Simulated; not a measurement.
# C₂H₂O₃: Born-Oppenheimer dynamics

Aim: follow C₂H₂O₃ for 30 steps with a Nosé-Hoover thermostat (1500 K) and see how far bonds stretch and how energy moves between motion and potential.

Program: an electronic-structure code, Gaussian basis. Level of theory: PBE/6-31G* with D3(BJ) with three-body dispersion. These are calculated values, not measurements.

## (1) The geometry

The structure was relaxed beforehand with PBE0-D4 in a triple-zeta def2 set.

SMILES `O=COC=O`, 7 atoms, charge 0, spin multiplicity 1.

Atoms are counted from 1 here; the program's logs count them from 0.

Bond lengths: O1–C2 1.182 Å, C2–O3 1.374 Å, C2–H6 1.099 Å, O3–C4 1.374 Å, C4–O5 1.182 Å, C4–H7 1.099 Å. Angles: O1–C2–O3 126.2°, O1–C2–H6 126.0°, O3–C2–H6 107.7°, C2–O3–C4 122.0°, O3–C4–O5 126.2°, O3–C4–H7 107.7°, O5–C4–H7 126.0°.

## (2) Dynamics

Contents of in.yaml:

```yaml
crystal:
  periodic: [false, false, false]
  atoms:
    - {symbol: O, position_ang: [0.032209, 0.442863, 1.731494]}
    - {symbol: C, position_ang: [0.208559, -0.516375, 1.064589]}
    - {symbol: O, position_ang: [0.326449, -0.542889, -0.303982]}
    - {symbol: C, position_ang: [-0.171037, 0.463296, -1.096392]}
    - {symbol: O, position_ang: [-1.022934, 1.227276, -0.802115]}
    - {symbol: H, position_ang: [0.356898, -1.541185, 1.432528]}
    - {symbol: H, position_ang: [0.331156, 0.399015, -2.071721]}
basis:
  gaussian: {orbitals: "6-31G*"}
hamiltonian: {xc: {name: PBE}, dispersion: d3bjatm}
md: {timestep: 0.5 fs, n_steps: 30, ensemble: nvt_nose_hoover, temperature: 1500, initial_velocities: maxwell_boltzmann, seed: 371}
```

Command:

```
$ dft run in.yaml --threads 2 --pin off --events-out ev --progress --plain --max-ram 4352MiB
```

Log:

```text
Functional definition: PBE
  name "PBE"
  cite "Perdew, Burke & Ernzerhof, Phys. Rev. Lett. 77, 3865 (1996) doi:10.1103/PhysRevLett.77.3865"
  parent pbe
  parameter kappa = 0.804
  parameter beta = 0.06672455060314922
  exchange = pbe_x(kappa = kappa, mu = beta*pi^2/3)
  correlation = pbe_c(beta = beta)
819 factors; their error is unknown
mean field evaluation 1: about -8231.6415 eV, gradient 6.3e1 eV
mean field evaluation 2: about -8196.6985 eV, gradient 1.5e2 eV
mean field evaluation 4: about -8238.1170 eV, gradient 1.3e1 eV
mean field evaluation 8: about -8238.3472 eV, gradient 2.1e-1 eV
mean field evaluation 16: about -8238.3473 eV, gradient 7.2e-5 eV
mean field -8238.34730075 eV, -302.7536791501 hartree, gradient 7.2e-5 eV, S^2 0.000000; 0 other end points of the search recorded, 0 dependent functions left out
the calculation of the forces begins
reference -8238.34731664 eV, -302.7536797342 hartree; 19, 19 occupied and 60, 60 virtual orbitals, 819 factors
md step     0: t =     0.00 fs  T =  1500.0 K  F+E_penalty+E_count = -8238.45599640 eV  E_kin = 0.969450 eV  conserved = -8237.48654641 eV  (26 SCF iters)
these checks for a lower state are left out or cut short: starts, cluster_reference, orbital_swaps, neighbouring_geometries, increment
819 factors; their error is unknown
mean field -8238.35029709 eV, -302.7537892635 hartree, gradient 1.0e-5 eV, S^2 0.000000; 0 other end points of the search recorded, 0 dependent functions left out
the calculation of the forces begins
reference -8238.35031293 eV, -302.7537898459 hartree; 19, 19 occupied and 60, 60 virtual orbitals, 819 factors
md step     1: t =     0.50 fs  T =  1504.7 K  F+E_penalty+E_count = -8238.45889559 eV  E_kin = 0.972502 eV  conserved = -8237.48639394 eV  (31 SCF iters)
these checks for a lower state are left out or cut short: starts, cluster_reference, orbital_swaps, neighbouring_geometries, increment
819 factors; their error is unknown
mean field -8238.31795556 eV, -302.7526007345 hartree, gradient 1.0e-5 eV, S^2 0.000000; 0 other end points of the search recorded, 0 dependent functions left out
the calculation of the forces begins
reference -8238.31797139 eV, -302.7526013160 hartree; 19, 19 occupied and 60, 60 virtual orbitals, 819 factors
md step     2: t =     1.00 fs  T =  1455.6 K  F+E_penalty+E_count = -8238.42643769 eV  E_kin = 0.940759 eV  conserved = -8237.48567844 eV  (32 SCF iters)
[... from here on, the SCF cycles and remarks between the steps are left out ...]
md step     3: t =     1.50 fs  T =  1369.5 K  F+E_penalty+E_count = -8238.36976834 eV  E_kin = 0.885125 eV  conserved = -8237.48464465 eV  (31 SCF iters)
md step     4: t =     2.00 fs  T =  1270.1 K  F+E_penalty+E_count = -8238.30462109 eV  E_kin = 0.820865 eV  conserved = -8237.48376326 eV  (32 SCF iters)
md step     5: t =     2.50 fs  T =  1177.3 K  F+E_penalty+E_count = -8238.24430284 eV  E_kin = 0.760886 eV  conserved = -8237.48343407 eV  (32 SCF iters)
md step     6: t =     3.00 fs  T =  1098.9 K  F+E_penalty+E_count = -8238.19383193 eV  E_kin = 0.710189 eV  conserved = -8237.48367791 eV  (32 SCF iters)
md step     7: t =     3.50 fs  T =  1029.7 K  F+E_penalty+E_count = -8238.14955629 eV  E_kin = 0.665467 eV  conserved = -8237.48415086 eV  (32 SCF iters)
md step     8: t =     4.00 fs  T =   958.9 K  F+E_penalty+E_count = -8238.10408583 eV  E_kin = 0.619723 eV  conserved = -8237.48445831 eV  (32 SCF iters)
md step     9: t =     4.50 fs  T =   878.7 K  F+E_penalty+E_count = -8238.05217532 eV  E_kin = 0.567895 eV  conserved = -8237.48441848 eV  (32 SCF iters)
md step    10: t =     5.00 fs  T =   788.8 K  F+E_penalty+E_count = -8237.99368660 eV  E_kin = 0.509792 eV  conserved = -8237.48408238 eV  (34 SCF iters)
md step    11: t =     5.50 fs  T =   695.9 K  F+E_penalty+E_count = -8237.93310344 eV  E_kin = 0.449738 eV  conserved = -8237.48360795 eV  (34 SCF iters)
md step    12: t =     6.00 fs  T =   610.3 K  F+E_penalty+E_count = -8237.87729196 eV  E_kin = 0.394452 eV  conserved = -8237.48314324 eV  (34 SCF iters)
md step    13: t =     6.50 fs  T =   542.8 K  F+E_penalty+E_count = -8237.83323048 eV  E_kin = 0.350816 eV  conserved = -8237.48278145 eV  (32 SCF iters)
md step    14: t =     7.00 fs  T =   501.9 K  F+E_penalty+E_count = -8237.80648744 eV  E_kin = 0.324360 eV  conserved = -8237.48256386 eV  (33 SCF iters)
md step    15: t =     7.50 fs  T =   492.8 K  F+E_penalty+E_count = -8237.80047508 eV  E_kin = 0.318487 eV  conserved = -8237.48250093 eV  (33 SCF iters)
md step    16: t =     8.00 fs  T =   517.1 K  F+E_penalty+E_count = -8237.81620118 eV  E_kin = 0.334210 eV  conserved = -8237.48259186 eV  (28 SCF iters)
md step    17: t =     8.50 fs  T =   572.7 K  F+E_penalty+E_count = -8237.85223618 eV  E_kin = 0.370109 eV  conserved = -8237.48283536 eV  (33 SCF iters)
md step    18: t =     9.00 fs  T =   653.5 K  F+E_penalty+E_count = -8237.90473108 eV  E_kin = 0.422340 eV  conserved = -8237.48323174 eV  (34 SCF iters)
md step    19: t =     9.50 fs  T =   750.0 K  F+E_penalty+E_count = -8237.96746537 eV  E_kin = 0.484700 eV  conserved = -8237.48377132 eV  (33 SCF iters)
md step    20: t =    10.00 fs  T =   849.2 K  F+E_penalty+E_count = -8238.03207365 eV  E_kin = 0.548863 eV  conserved = -8237.48441754 eV  (31 SCF iters)
md step    21: t =    10.50 fs  T =   936.2 K  F+E_penalty+E_count = -8238.08872046 eV  E_kin = 0.605081 eV  conserved = -8237.48508262 eV  (31 SCF iters)
md step    22: t =    11.00 fs  T =   995.9 K  F+E_penalty+E_count = -8238.12754986 eV  E_kin = 0.643647 eV  conserved = -8237.48561486 eV  (31 SCF iters)
md step    23: t =    11.50 fs  T =  1016.9 K  F+E_penalty+E_count = -8238.14104893 eV  E_kin = 0.657229 eV  conserved = -8237.48582202 eV  (32 SCF iters)
md step    24: t =    12.00 fs  T =   995.9 K  F+E_penalty+E_count = -8238.12691252 eV  E_kin = 0.643664 eV  conserved = -8237.48555132 eV  (32 SCF iters)
md step    25: t =    12.50 fs  T =   940.7 K  F+E_penalty+E_count = -8238.09015885 eV  E_kin = 0.607947 eV  conserved = -8237.48481511 eV  (32 SCF iters)
md step    26: t =    13.00 fs  T =   869.2 K  F+E_penalty+E_count = -8238.04270485 eV  E_kin = 0.561734 eV  conserved = -8237.48386609 eV  (32 SCF iters)
md step    27: t =    13.50 fs  T =   803.9 K  F+E_penalty+E_count = -8237.99946283 eV  E_kin = 0.519541 eV  conserved = -8237.48309856 eV  (31 SCF iters)
md step    28: t =    14.00 fs  T =   763.0 K  F+E_penalty+E_count = -8237.97249882 eV  E_kin = 0.493155 eV  conserved = -8237.48279630 eV  (32 SCF iters)
md step    29: t =    14.50 fs  T =   754.5 K  F+E_penalty+E_count = -8237.96683271 eV  E_kin = 0.487608 eV  conserved = -8237.48295562 eV  (32 SCF iters)
these checks for a lower state are left out or cut short: starts, cluster_reference, orbital_swaps, neighbouring_geometries, increment
819 factors; their error is unknown
mean field -8237.87424976 eV, -302.7362948471 hartree, gradient 1.1e-5 eV, S^2 0.000000; 0 other end points of the search recorded, 0 dependent functions left out
the calculation of the forces begins
reference -8237.87426575 eV, -302.7362954345 hartree; 19, 19 occupied and 60, 60 virtual orbitals, 819 factors
819 factors; their error is unknown
mean field evaluation 256: about -8237.8742 eV, gradient 2.1e-1 eV
mean field -8237.87424976 eV, -302.7362948471 hartree, gradient 1.2e-5 eV, S^2 0.000000; 1 other end points of the search recorded, 0 dependent functions left out
the calculation of the forces begins
reference -8237.87426575 eV, -302.7362954345 hartree; 19, 19 occupied and 60, 60 virtual orbitals, 819 factors
md step    30: t =    15.00 fs  T =   775.2 K  F+E_penalty+E_count = -8237.98036411 eV  E_kin = 0.501030 eV  conserved = -8237.48335952 eV  (28 SCF iters)
Total energy: -8237.98038009 eV, -302.7401950647 hartree
Atom 0 at    -0.005594     0.436126     1.798010 Å, force     0.244170    -0.208877    -0.443304 eV/Å
Atom 1 at     0.327795    -0.512762     1.127233 Å, force    -1.297434     1.647547    -1.724318 eV/Å
Atom 2 at     0.234248    -0.620738    -0.334352 Å, force     0.614954     0.319737     1.222669 eV/Å
Atom 3 at    -0.181105     0.538836    -1.155141 Å, force     6.097554    -5.891645    -0.488285 eV/Å
Atom 4 at    -1.008517     1.237276    -0.851082 Å, force    -5.882224     5.281659     1.587022 eV/Å
Atom 5 at     0.716467    -1.418278     1.553285 Å, force     0.508948    -1.174989    -0.130852 eV/Å
Atom 6 at     0.505375     0.516777    -2.035373 Å, force    -0.285968     0.026568    -0.022932 eV/Å
Dipole moment:     0.322073    -0.311228    -0.289328 e Å
```

Wall time 31 s (2 threads of Arm Neoverse V1, shared host).

## (3) The trajectory

One row in 2; energies are counted from the first frame:

| time (fs) | T (K) | potential (meV) | conserved (meV) | C2–H6 (Å) |
| --- | --- | --- | --- | --- |
| 0.0 | 1500 | 0.0 | 0.00 | 1.099 |
| 1.0 | 1456 | 29.6 | 0.87 | 1.058 |
| 2.0 | 1270 | 151.4 | 2.78 | 1.037 |
| 3.0 | 1099 | 262.2 | 2.87 | 1.045 |
| 4.0 | 959 | 351.9 | 2.09 | 1.078 |
| 5.0 | 789 | 462.3 | 2.46 | 1.123 |
| 6.0 | 610 | 578.7 | 3.40 | 1.165 |
| 7.0 | 502 | 649.5 | 3.98 | 1.193 |
| 8.0 | 517 | 639.8 | 3.95 | 1.202 |
| 9.0 | 653 | 551.3 | 3.31 | 1.190 |
| 10.0 | 849 | 423.9 | 2.13 | 1.160 |
| 11.0 | 996 | 328.4 | 0.93 | 1.119 |
| 12.0 | 996 | 329.1 | 1.00 | 1.077 |
| 13.0 | 869 | 413.3 | 2.68 | 1.051 |
| 14.0 | 763 | 483.5 | 3.75 | 1.049 |
| 15.0 | 775 | 475.6 | 3.19 | 1.074 |

Positions (Å) and forces (eV/Å) at 15.0 fs:

```xyz
7

O    -0.006    0.436    1.798    0.244   -0.209   -0.443
C     0.328   -0.513    1.127   -1.297    1.648   -1.724
O     0.234   -0.621   -0.334    0.615    0.320    1.223
C    -0.181    0.539   -1.155    6.098   -5.892   -0.488
O    -1.009    1.237   -0.851   -5.882    5.282    1.587
H     0.716   -1.418    1.553    0.509   -1.175   -0.131
H     0.505    0.517   -2.035   -0.286    0.027   -0.023
```

## (4) What came out

| quantity | value |
| --- | --- |
| length | 30 steps of 0.5 fs |
| temperature, first and last frame | 1500, 775 K |
| temperature, second half | mean 793 K, from 493 to 1017 K |
| swing of the potential | 658 meV |
| largest change of the conserved energy | 4.04 meV |
| range of C2–H6 | 1.037 to 1.202 Å |

**Reading.** The temperature starts at 1500 K and ranges from 493 to 1505 K; in so small a system it swings widely. The conserved energy moves by 4.04 meV, 0.6 % of the potential's swing, so the step is short enough for this stretch. C2–H6 swings most, by 0.17 Å; no bond breaks. A run of 15 fs gives no averages.
